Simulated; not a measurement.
System: diamond-structure Si. Method: r²SCAN (PAW).

Numerical settings: plane-wave cutoff 600 eV, 12×12×12 k mesh, scalar-relativistic PAW data made under PBE.

The cell has the measured lattice: a = 5.430 Å, b = 5.430 Å, c = 5.430 Å, α = 90.00°, β = 90.00°, γ = 90.00°.

**Question.** What does this level give for the Poisson ratio, Voigt–Reuss–Hill shear modulus (Hill average) and Voigt–Reuss–Hill bulk modulus?

**Answer.** 
- Poisson ratio = 0.220
- Voigt–Reuss–Hill shear modulus (Hill average) = 68.9 GPa
- Voigt–Reuss–Hill bulk modulus = 100 GPa

Measured, for comparison: Voigt–Reuss–Hill bulk modulus 99 GPa (temperature not stated, not corrected to a static lattice, from single-crystal Cij; as tabulated in Råsander and Moram (2015), arXiv:1505.02379). Computed (rounded) less measured: Voigt–Reuss–Hill bulk modulus +1 %. A static lattice is as a rule a little smaller and stiffer than an uncorrected measurement, which narrows the difference in the Voigt–Reuss–Hill bulk modulus and would widen misses of the other sign.

Note: the cell isn't this level's own, so it is under some stress, which shifts stiffness and frequencies.

Elastic constants are with the ions relaxed.

The computed numbers hold no vibrational or temperature effects.

The program is a quantum-chemistry and plane-wave code.
